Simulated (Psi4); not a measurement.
# CH2F2 (difluoromethane): CAM-B3LYP/def2-SVP

Aim: energy and gradient of CH2F2 (difluoromethane). 

The calculation is run with Psi4 1.11.

**The experiment to reproduce.**

NIST CCCBDB quotes, for the gas: dipole moment 1.97 D.

The runs below are set against these values where they give the same quantity.

## Step 1: The molecule

The species is CH2F2 (5 atoms), meant as a singlet with charge 0. SMILES: `FCF`. Geometry: relaxed at PBE0-D4/def2-TZVP.

Bond lengths: F1–C2 1.351 Å, C2–F3 1.351 Å, C2–H4 1.093 Å, C2–H5 1.094 Å. Angles: F1–C2–F3 108.6°, F1–C2–H4 108.8°, F1–C2–H5 108.8°, F3–C2–H4 108.8°, F3–C2–H5 108.8°, H4–C2–H5 113.0°.

## Step 2: Energy and forces at CAM-B3LYP/def2-SVP

Contents of input.json:

```json
{
 "schema_name": "qcschema_input",
 "schema_version": 1,
 "molecule": {
  "schema_name": "qcschema_molecule",
  "schema_version": 2,
  "symbols": ["F", "C", "F", "H", "H"],
  "geometry": [-2.02824305, 0.36131564, 1.31959575, 0.01908623, -0.03193637, -0.15552446, 2.06074634, -0.33863892, 1.34775267, -0.26966392, -1.7629255, -1.24627438, 0.31237173, 1.63310132, -1.34378425],
  "molecular_charge": 0,
  "molecular_multiplicity": 1,
  "fix_symmetry": "c1",
  "fix_com": true,
  "fix_orientation": true
 },
 "driver": "gradient",
 "model": {
  "method": "cam-b3lyp",
  "basis": "def2-SVP"
 },
 "keywords": {
  "puream": true,
  "e_convergence": 1e-09,
  "d_convergence": 1e-08,
  "scf_type": "pk",
  "dft_radial_points": 99,
  "dft_spherical_points": 590
 }
}
```

Launch:

```sh
$ psi4 --qcschema input.json -n 1 --memory 1600MB
```

stdout:

```text
Psi4 1.11 release

gradient() will perform analytic gradient computation.

   => Loading Basis Set <=

    Name: DEF2-SVP
    Role: ORBITAL
    Keyword: BASIS

         ---------------------------------------------------------
                                   SCF
                              RKS Reference
                        1 Threads,   1525 MiB Core
         ---------------------------------------------------------

  ==> Geometry <==

    Molecular point group: c1
    Full point group: C1

    Geometry (in Bohr), charge = 0, multiplicity = 1:

       Center              X                  Y                   Z               Mass
    ------------   -----------------  -----------------  -----------------  -----------------
         F           -2.028243050000     0.361315640000     1.319595750000    18.998403162730
         C            0.019086230000    -0.031936370000    -0.155524460000    12.000000000000
         F            2.060746340000    -0.338638920000     1.347752670000    18.998403162730
         H           -0.269663920000    -1.762925500000    -1.246274380000     1.007825032230
         H            0.312371730000     1.633101320000    -1.343784250000     1.007825032230

  Running in c1 symmetry.

  Rotational constants: A =      0.77936  B =      0.35511  C =      0.25642 [cm^-1]
  Rotational constants: A =  23364.49246  B =  10645.87169  C =   7687.21729 [MHz]
  Nuclear repulsion =   77.468210557766199

  Charge       = 0
  Multiplicity = 1
  Electrons    = 26
  Nalpha       = 13
  Nbeta        = 13

  ==> Algorithm <==

  SCF Algorithm Type is PK.
  DIIS enabled.
  MOM disabled.
  Fractional occupation disabled.
  Guess Type is SAD.
  Energy threshold   = 1.00e-09
  Density threshold  = 1.00e-08
  Integral threshold = 1.00e-12

  ==> Primary Basis <==

  Basis Set: DEF2-SVP
    Blend: DEF2-SVP
    Number of shells: 24
    Number of basis functions: 52
    Number of Cartesian functions: 55
    Spherical Harmonics?: true
    Max angular momentum: 2

  ==> DFT Potential <==

   => LibXC <=

    Version 7.1.2

   => Composite Functional: CAM-B3LYP <=

    CAM-B3LYP Hyb-GGA Exchange-Correlation Functional

    Deriv               =              1
    GGA                 =           TRUE
    Meta                =          FALSE

    Exchange Hybrid     =           TRUE
    MP2 Hybrid          =          FALSE

   => Exchange Functionals <=

    0.3500         Becke 88 [omega = 0.3300]
    0.4600   Short-range recipe for B88 functional - erf [omega = 0.3300]

   => Exact (HF) Exchange <=

    0.4600            HF,LR [omega = 0.3300]
    0.1900               HF

   => Correlation Functionals <=

    0.1900   Vosko, Wilk & Nusair (VWN5)
    0.8100   Lee, Yang & Parr

   => LibXC Density Thresholds  <==

    XC_HYB_GGA_XC_CAM_B3LYP:  1.00E-14

   => Molecular Quadrature <=

    Radial Scheme          =       TREUTLER
    Pruning Scheme         =           NONE
    Nuclear Scheme         =       TREUTLER

    Blocking Scheme        =         OCTREE
    BS radius alpha        =              1
    Pruning alpha          =              1
    Radial Points          =             99
    Spherical Points       =            590
    Total Points           =         280748
    Total Blocks           =           2078
    Max Points             =            256
    Max Functions          =             51
    Weights Tolerance      =       1.00E-15

  ==> Integral Setup <==

  Using in-core PK algorithm.
   Calculation information:
      Number of atoms:                   5
      Number of AO shells:              24
      Number of primitives:             46
      Number of atomic orbitals:        55
      Number of basis functions:        52

      Integral cutoff                 1.00e-12
      Number of threads:                 1

  Performing in-core PK
  Using 2850393 doubles for integral storage.
  We computed 44760 shell quartets total.
  Whereas there are 45150 unique shell quartets.

  Computing range-separated integrals for PK
  We computed 44760 wK shell quartets total.
  Whereas there are 45150 wK unique shell quartets.

  ==> DiskJK: Disk-Based J/K Matrices <==

    J tasked:                  Yes
    K tasked:                  Yes
    wK tasked:                 Yes
    Omega:               3.300E-01
    Memory [MiB]:              752
    Schwarz Cutoff:          1E-12

  Cached 100.0% of DFT collocation blocks in 0.383 [GiB].

  Minimum eigenvalue in the overlap matrix is 1.5088280386E-02.
  Reciprocal condition number of the overlap matrix is 3.4491552798E-03.
    Using symmetric orthogonalization.

  ==> Pre-Iterations <==

  SCF Guess: Superposition of Atomic Densities via on-the-fly atomic UHF (no occupation information).

   -------------------------
    Irrep   Nso     Nmo
   -------------------------
     A         52      52
   -------------------------
    Total      52      52
   -------------------------

  ==> Iterations <==

                        Total Energy        Delta E     RMS |[F,P]|

   @RKS iter SAD:  -238.34383818380877   -2.38344e+02   0.00000e+00
   @RKS iter   1:  -238.69199402172234   -3.48156e-01   6.38231e-03 ADIIS/DIIS
   @RKS iter   2:  -238.69788867269042   -5.89465e-03   6.28047e-03 ADIIS/DIIS
   @RKS iter   3:  -238.72864695970398   -3.07583e-02   6.84589e-04 ADIIS/DIIS
   @RKS iter   4:  -238.72910658843477   -4.59629e-04   1.55367e-04 ADIIS/DIIS
   @RKS iter   5:  -238.72913485653223   -2.82681e-05   3.33627e-05 DIIS
   @RKS iter   6:  -238.72913626462520   -1.40809e-06   1.73199e-06 DIIS
   @RKS iter   7:  -238.72913627397327   -9.34807e-09   3.89074e-07 DIIS
   @RKS iter   8:  -238.72913627426192   -2.88651e-10   5.22373e-08 DIIS
   @RKS iter   9:  -238.72913627427130   -9.37916e-12   1.14458e-08 DIIS
   @RKS iter  10:  -238.72913627427155   -2.55795e-13   8.92730e-09 DIIS
  Energy and wave function converged.

  ==> Post-Iterations <==

   Electrons on quadrature grid:
      Ntotal   =   26.0000001759 ; deviation = 1.759e-07

    Orbital Energies [Eh]
    ---------------------

    Doubly Occupied:

       1A    -24.763822     2A    -24.763738     3A    -10.418148
       4A     -1.314274     5A     -1.251865     6A     -0.773556
       7A     -0.623979     8A     -0.618093     9A     -0.610059
      10A     -0.490468    11A     -0.478746    12A     -0.468736
      13A     -0.409272

    Virtual:

      14A      0.115707    15A      0.160315    16A      0.176797
      17A      0.224226    18A      0.477406    19A      0.519664
      20A      0.570176    21A      0.603028    22A      0.660246
      23A      0.662645    24A      1.098881    25A      1.105795
      26A      1.174922    27A      1.211323    28A      1.401159
      29A      1.410876    30A      1.416452    31A      1.577604
      32A      1.713953    33A      1.716434    34A      1.856730
      35A      1.882019    36A      1.895434    37A      1.917535
      38A      2.084934    39A      2.178803    40A      2.305655
      41A      2.794940    42A      2.818565    43A      3.134345
      44A      3.144420    45A      3.148295    46A      3.183152
      47A      3.202449    48A      3.434560    49A      3.485567
      50A      3.547079    51A      3.810630    52A      3.903018

    Final Occupation by Irrep:
              A
    DOCC [    13 ]
    NA   [    13 ]
    NB   [    13 ]

  @RKS Final Energy:  -238.72913627427155

   => Energetics <=

    Nuclear Repulsion Energy =             77.4682105577661986
    One-Electron Energy =                -484.6947089377796374
    Two-Electron Energy =                 188.5020393482486440
    DFT Exchange-Correlation Energy =     -20.0046772425067623
    Empirical Dispersion Energy =           0.0000000000000000
    VV10 Nonlocal Energy =                  0.0000000000000000
    Total Energy =                       -238.7291362742715535

Computation Completed

Properties will be evaluated at   0.000000,   0.000000,   0.000000 [a0]

Properties computed using the SCF density matrix

 Multipole Moments:

 ------------------------------------------------------------------------------------
     Multipole            Electronic (a.u.)      Nuclear  (a.u.)        Total (a.u.)
 ------------------------------------------------------------------------------------

 L = 1.  Multiply by 2.5417464519 to convert [e a0] to [Debye]
 Dipole X            :         -0.4483735            0.4497548            0.0013813
 Dipole Y            :          0.0959405           -0.1173519           -0.0214114
 Dipole Z            :        -21.2188358           20.4829304           -0.7359055
 Magnitude           :                                                    0.7362182

 ------------------------------------------------------------------------------------

	total time  =          4 seconds =       0.07 minutes

         ------------------------------------------------------------
                                   SCF GRAD
         ------------------------------------------------------------

  ==> Geometry <==

    Molecular point group: c1
    Full point group: C1

    Geometry (in Bohr), charge = 0, multiplicity = 1:

       Center              X                  Y                   Z               Mass
    ------------   -----------------  -----------------  -----------------  -----------------
         F           -2.028243050000     0.361315640000     1.319595750000    18.998403162730
         C            0.019086230000    -0.031936370000    -0.155524460000    12.000000000000
         F            2.060746340000    -0.338638920000     1.347752670000    18.998403162730
         H           -0.269663920000    -1.762925500000    -1.246274380000     1.007825032230
         H            0.312371730000     1.633101320000    -1.343784250000     1.007825032230

  Nuclear repulsion =   77.468210557766199

  ==> Basis Set <==

  Basis Set: DEF2-SVP
    Blend: DEF2-SVP
    Number of shells: 24
    Number of basis functions: 52
    Number of Cartesian functions: 55
    Spherical Harmonics?: true
    Max angular momentum: 2

  ==> DirectJKGrad: Integral-Direct SCF Gradients <==

    Gradient:                    1
    J tasked:                  Yes
    K tasked:                  Yes
    wK tasked:                 Yes
    Omega:               3.300E-01
    Integrals threads:           1
    Schwarz Cutoff:          1E-12

  ==> DFT Potential <==

   => LibXC <=

    Version 7.1.2

   => Composite Functional: CAM-B3LYP <=

    CAM-B3LYP Hyb-GGA Exchange-Correlation Functional

    Deriv               =              1
    GGA                 =           TRUE
    Meta                =          FALSE

    Exchange Hybrid     =           TRUE
    MP2 Hybrid          =          FALSE

   => Exchange Functionals <=

    0.3500         Becke 88 [omega = 0.3300]
    0.4600   Short-range recipe for B88 functional - erf [omega = 0.3300]

   => Exact (HF) Exchange <=

    0.4600            HF,LR [omega = 0.3300]
    0.1900               HF

   => Correlation Functionals <=

    0.1900   Vosko, Wilk & Nusair (VWN5)
    0.8100   Lee, Yang & Parr

   => LibXC Density Thresholds  <==

    XC_HYB_GGA_XC_CAM_B3LYP:  1.00E-14

   => Molecular Quadrature <=

    Radial Scheme          =       TREUTLER
    Pruning Scheme         =           NONE
    Nuclear Scheme         =       TREUTLER

    Blocking Scheme        =         OCTREE
    BS radius alpha        =              1
    Pruning alpha          =              1
    Radial Points          =             99
    Spherical Points       =            590
    Total Points           =         280748
    Total Blocks           =           2078
    Max Points             =            256
    Max Functions          =             51
    Weights Tolerance      =       1.00E-15

  -Total Gradient:
     Atom            X                  Y                   Z
    ------   -----------------  -----------------  -----------------
       1       -0.002451881977     0.000509254189     0.002968037035
       2        0.000005639923    -0.000515995378    -0.015257532807
       3        0.002444213209    -0.000327390236     0.002998227249
       4        0.000771036312     0.004666089427     0.004531877104
       5       -0.000768993767    -0.004332124362     0.004753160065

	total time  =          1 seconds =       0.02 minutes

    Psi4 run time: 0:00:05.25
```

The result, in JSON:

```text
{
 "driver": "gradient",
 "model": {
  "method": "cam-b3lyp",
  "basis": "def2-SVP"
 },
 "success": true,
 "return_result": [-0.002451881976791498, 0.000509254189103435, 0.002968037035388088, 5.639922609492783e-06, -0.0005159953783354992, -0.015257532806670901, 0.002444213209454399, -0.000327390236165688, 0.002998227249277202, 0.000771036311807926, 0.004666089426884706, 0.004531877103642598, -0.0007689937667298037, -0.004332124362488837, 0.00475316006526709],
 "properties": {
  "calcinfo_nbasis": 52,
  "calcinfo_nmo": 52,
  "calcinfo_nalpha": 13,
  "calcinfo_nbeta": 13,
  "calcinfo_natom": 5,
  "nuclear_repulsion_energy": 77.4682105577662,
  "return_energy": -238.72913627427155,
  "return_gradient": [-0.002451881976791498, 0.000509254189103435, 0.002968037035388088, 5.639922609492783e-06, -0.0005159953783354992, -0.015257532806670901, 0.002444213209454399, -0.000327390236165688, 0.002998227249277202, 0.000771036311807926, 0.004666089426884706, 0.004531877103642598, -0.0007689937667298037, -0.004332124362488837, 0.00475316006526709],
  "scf_one_electron_energy": -484.69470893777964,
  "scf_two_electron_energy": 188.50203934824864,
  "scf_xc_energy": -20.004677242506762,
  "scf_dipole_moment": [0.0013812653763182192, -0.02141144900016323, -0.7359054516630259],
  "scf_total_energy": -238.72913627427155,
  "scf_total_gradient": [-0.002451881976791498, 0.000509254189103435, 0.002968037035388088, 5.639922609492783e-06, -0.0005159953783354992, -0.015257532806670901, 0.002444213209454399, -0.000327390236165688, 0.002998227249277202, 0.000771036311807926, 0.004666089426884706, 0.004531877103642598, -0.0007689937667298037, -0.004332124362488837, 0.00475316006526709],
  "scf_iterations": 10
 }
}
```

Run time: 6 s. Hardware: 1 thread of INTEL XEON PLATINUM 8581C at 2.30GHz (Emerald Rapids), shared host; peak memory 0.63 GiB.

## Step 3: Results

At CAM-B3LYP/def2-SVP:

| quantity | value |
| --- | --- |
| total energy | -238.72914 Eh |
| dipole moment | 1.87 D |
| HOMO energy | -11.14 eV |
| LUMO energy | 3.15 eV |
| HOMO–LUMO gap | 14.29 eV |
| largest force on an atom | 0.785 eV/Å |

The largest force is 0.79 eV/Å: the shape isn't a stationary point for this species at this level. The measured dipole moment is 1.97 D (NIST CCCBDB); the computed value is 0.10 D (5 %) too low.
